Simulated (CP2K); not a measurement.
# CHCl3 (chloroform) at PBE/DZVP-MOLOPT-SR-GTH (core potential)

What is the vertical singlet–triplet gap of CHCl3 (chloroform) at PBE/DZVP-MOLOPT-SR-GTH (core potential)? 

The calculation is run with CP2K 2026.2.

2 further runs of the same task are left out: 1 that didn't finish, 1 set aside as unsound or not needed.

**What was measured.**

From NIST CCCBDB, for the gas: dipole moment 1.01 D.

The runs below are set against these values where they give the same quantity.

### Step 1. Starting point

The species is CHCl3 (5 atoms), meant as a singlet with charge 0. As SMILES, `ClC(Cl)Cl`. The shape is that of a PBE0-D4/def2-TZVP optimisation.

Bond lengths: Cl1–C2 1.759 Å, C2–Cl3 1.759 Å, C2–Cl4 1.759 Å, C2–H5 1.085 Å. Angles: Cl1–C2–Cl3 111.2°, Cl1–C2–Cl4 111.2°, Cl3–C2–Cl4 111.1°, Cl1–C2–H5 107.7°, Cl3–C2–H5 107.7°, Cl4–C2–H5 107.7°.

### Step 2. The energy at PBE/DZVP-MOLOPT-SR-GTH (core potential)

Contents of molecule.inp:

```
&GLOBAL
   PROJECT_NAME molecule
   RUN_TYPE ENERGY
   PRINT_LEVEL MEDIUM
&END

&FORCE_EVAL
   METHOD Quickstep
   &DFT
      BASIS_SET_FILE_NAME BASIS_MOLOPT
      POTENTIAL_FILE_NAME GTH_POTENTIALS
      CHARGE 0
      MULTIPLICITY 1
      &QS
         METHOD GPW
         EPS_DEFAULT 1.0E-10
      &END
      &MGRID
         CUTOFF 400
         REL_CUTOFF 50
         NGRIDS 4
      &END
      &POISSON
         PERIODIC NONE
         POISSON_SOLVER MULTIPOLE
      &END
      &SCF
         SCF_GUESS ATOMIC
         EPS_SCF 1.0E-06
         MAX_SCF 80
         ADDED_MOS 3
         &DIAGONALIZATION
            ALGORITHM STANDARD
         &END
         &MIXING
            METHOD DIRECT_P_MIXING
            ALPHA 0.4
         &END
      &END
      &XC
         &XC_FUNCTIONAL PBE
         &END
      &END
      &PRINT
         &MOMENTS
            PERIODIC F
            REFERENCE COM
            MAX_MOMENT 1
         &END
         &MO ON
            ENERGIES T
            OCCUPATION_NUMBERS T
            NDIGITS 6
            &EACH
               QS_SCF 0
            &END
            ADD_LAST NUMERIC
         &END
         &HIRSHFELD OFF
         &END
      &END
   &END
   &SUBSYS
      &CELL
         ABC [angstrom] 9.4 9.2 9.8
         PERIODIC NONE
      &END
      &COORD
         UNIT bohr
         Cl    -1.2689133     0.7430403     2.9200426
         C      0.0946753     0.1642361    -0.0556902
         Cl     2.3316575    -2.2893276     0.1065995
         Cl    -2.2345822    -0.4852817    -2.3367030
         H      1.0771439     1.8673329    -0.6342866
      &END
      &TOPOLOGY
         &CENTER_COORDINATES
         &END
      &END
      &KIND Cl
         BASIS_SET DZVP-MOLOPT-SR-GTH-q7
         POTENTIAL GTH-PBE-q7
      &END
      &KIND C
         BASIS_SET DZVP-MOLOPT-SR-GTH-q4
         POTENTIAL GTH-PBE-q4
      &END
      &KIND H
         BASIS_SET DZVP-MOLOPT-SR-GTH-q1
         POTENTIAL GTH-PBE-q1
      &END
   &END
&END
```

On the command line:

```
$ OMP_NUM_THREADS=1 cp2k.psmp -i molecule.inp -o molecule.out
```

What it wrote:

```text
CP2K| version string:                                       CP2K version 2026.2
[...]
 GLOBAL| Method name                                                        CP2K
[...]
 GLOBAL| Run type                                                         ENERGY
[...]
 DFT| Spin restricted Kohn-Sham (RKS) calculation                            RKS
 DFT| Multiplicity                                                             1
[...]
 DFT| Charge                                                                   0
[...]
 FUNCTIONAL| PBE:
 QS| Method:                                                                 GPW
[...]
 QS| Density cutoff [a.u.]:                                                200.0
[...]
 QS| Relative density cutoff [a.u.]:                                        25.0
[...]
                             - Atoms:                                          5
[...]
                             - Spherical basis functions:                     57
[...]
 Number of electrons:                                                         26
[...]
     1 P_Mix/Diag. 0.40E+00    0.8     0.90637365       -51.1810078021 -5.12E+01
[...]
    13 DIIS/Diag.  0.41E-06    0.8     0.00000021       -51.2140356684 -1.11E-12
  *** SCF run converged in    13 steps ***
[...]
  Overlap energy of the core charge distribution:               0.00000037254360
  Self energy of the core charge distribution:               -115.88678527773239
  Core Hamiltonian energy:                                     27.88067797714778
  Hartree energy:                                              47.60664904058142
  Exchange-correlation energy:                                -10.81457778092435
  Total energy:                                               -51.21403566838391
[...]
                     Mulliken Population Analysis
 #  Atom  Element  Kind  Atomic population                           Net charge
       1     Cl       1          6.953285                              0.046715
       2     C        2          4.261890                             -0.261890
       3     Cl       1          6.953863                              0.046137
       4     Cl       1          6.954168                              0.045832
       5     H        3          0.876794                              0.123206
 # Total charge                             26.000000                  0.000000
[...]
  Dipole moment [Debye]
    X=  0.4302430E+00 Y=  0.7459909E+00 Z= -0.2433860E+00  Total=      0.8949012
 ENERGY| Total FORCE_EVAL ( QS ) energy [hartree]            -51.214035668383914
[...]
```

Wall time 12 s (1 thread of Arm Neoverse V2, shared host); peak memory 0.72 GiB.

### Step 3. The triplet

Contents of job.inp:

```
&GLOBAL
  PROJECT_NAME job
  RUN_TYPE ENERGY
  PRINT_LEVEL MEDIUM
&END GLOBAL
&FORCE_EVAL
  METHOD Quickstep
  &DFT
    BASIS_SET_FILE_NAME BASIS_MOLOPT
    POTENTIAL_FILE_NAME GTH_POTENTIALS
    MULTIPLICITY 3
    UKS T
    &QS
      METHOD GPW
      EPS_DEFAULT 1.0E-10
    &END QS
    &MGRID
      CUTOFF 400
      REL_CUTOFF 50
      NGRIDS 4
    &END MGRID
    &POISSON
      PERIODIC NONE
      POISSON_SOLVER MULTIPOLE
    &END POISSON
    &SCF
      SCF_GUESS ATOMIC
      EPS_SCF 1.0E-06
      MAX_SCF 50
      &OT
        MINIMIZER DIIS
        PRECONDITIONER FULL_SINGLE_INVERSE
      &END OT
      &OUTER_SCF
        EPS_SCF 1.0E-06
        MAX_SCF 8
      &END OUTER_SCF
    &END SCF
    &XC
      &XC_FUNCTIONAL PBE
      &END XC_FUNCTIONAL
    &END XC
    &PRINT
      &MOMENTS
        PERIODIC F
        REFERENCE COM
        MAX_MOMENT 1
      &END MOMENTS
      &MO_CUBES
        NLUMO 5
        NHOMO -1
        WRITE_CUBE F
      &END MO_CUBES
      &HIRSHFELD OFF
      &END HIRSHFELD
    &END PRINT
  &END DFT
  &SUBSYS
    &CELL
      ABC 9.4 9.2 9.8
      PERIODIC NONE
    &END CELL
    &COORD
      UNIT bohr
      Cl    -1.2689133     0.7430403     2.9200426
      C      0.0946753     0.1642361    -0.0556902
      Cl     2.3316575    -2.2893276     0.1065995
      Cl    -2.2345822    -0.4852817    -2.3367030
      H      1.0771439     1.8673329    -0.6342866
    &END COORD
    &TOPOLOGY
      &CENTER_COORDINATES
      &END CENTER_COORDINATES
    &END TOPOLOGY
    &KIND Cl
      BASIS_SET DZVP-MOLOPT-SR-GTH-q7
      POTENTIAL GTH-PBE-q7
    &END KIND
    &KIND C
      BASIS_SET DZVP-MOLOPT-SR-GTH-q4
      POTENTIAL GTH-PBE-q4
    &END KIND
    &KIND H
      BASIS_SET DZVP-MOLOPT-SR-GTH-q1
      POTENTIAL GTH-PBE-q1
    &END KIND
  &END SUBSYS
&END FORCE_EVAL
```

On the command line:

```
$ OMP_NUM_THREADS=1 cp2k.psmp -i job.inp -o job.out
```

What it wrote:

```text
CP2K| version string:                                       CP2K version 2026.2
[...]
 GLOBAL| Method name                                                        CP2K
[...]
 GLOBAL| Run type                                                         ENERGY
[...]
 DFT| Spin unrestricted (spin-polarized) Kohn-Sham calculation               UKS
 DFT| Multiplicity                                                             3
[...]
 DFT| Charge                                                                   0
[...]
 FUNCTIONAL| PBE:
 QS| Method:                                                                 GPW
[...]
 QS| Density cutoff [a.u.]:                                                200.0
[...]
 QS| Relative density cutoff [a.u.]:                                        25.0
[...]
                             - Atoms:                                          5
[...]
                             - Spherical basis functions:                     57
[...]
 Number of electrons:                                                         14
[...]
     1 OT DIIS     0.80E-01    1.3     0.07290372       -49.3707569471 -4.94E+01
[...]
     6 OT DIIS     0.80E-01    1.4     0.00000052       -51.0098723962 -1.47E-09
  *** SCF run converged in     6 steps ***
[...]
  Overlap energy of the core charge distribution:               0.00000037254360
  Self energy of the core charge distribution:               -115.88678527773239
  Core Hamiltonian energy:                                     28.16571792039210
  Hartree energy:                                              47.53879002849978
  Exchange-correlation energy:                                -10.82759543988969
  Total energy:                                               -51.00987239618659
[...]
                     Mulliken Population Analysis
 #  Atom  Element  Kind  Atomic population (alpha,beta) Net charge  Spin moment
       1     Cl       1         3.731682     3.201497     0.066820     0.530185
       2     C        2         2.355518     1.954052    -0.309570     0.401465
       3     Cl       1         3.732257     3.202356     0.065387     0.529901
       4     Cl       1         3.732030     3.202117     0.065854     0.529913
       5     H        3         0.448513     0.439977     0.111510     0.008536
 # Total charge and spin       14.000000    12.000000     0.000000     2.000000
[...]
  Dipole moment [Debye]
    X=  0.3251350E+00 Y=  0.5816831E+00 Z= -0.1862546E+00  Total=      0.6919239
[...]
 HOMO - LUMO gap [eV] :    0.324977
 ENERGY| Total FORCE_EVAL ( QS ) energy [hartree]            -51.009872396186594
[...]
```

Run time: 2.5 min. Hardware: 1 thread of Arm Neoverse V2, shared host; peak memory 0.92 GiB.

### Step 4. What came out

At PBE/DZVP-MOLOPT-SR-GTH (core potential):

| quantity | value |
| --- | --- |
| singlet: total energy | -51.21404 Eh |
| singlet: dipole moment | 0.89 D |
| singlet: HOMO energy | -7.22 eV |
| singlet: LUMO energy | -1.63 eV |
| singlet: HOMO–LUMO gap | 5.59 eV |
| triplet: total energy | -51.00987 Eh |
| triplet: dipole moment | 0.69 D |
| triplet: HOMO energy (highest over α and β) | -1.62 eV |
| triplet: ⟨S²⟩ | 2.003 |
| vertical energy of the triplet above the singlet | 5.556 eV |

What this shows: At this shape the triplet lies 5.56 eV (128 kcal/mol) above the singlet. At PBE/DZVP-MOLOPT-SR-GTH: The measured dipole moment is 1.01 D (NIST CCCBDB); the computed value is 0.12 D (11 %) too low.
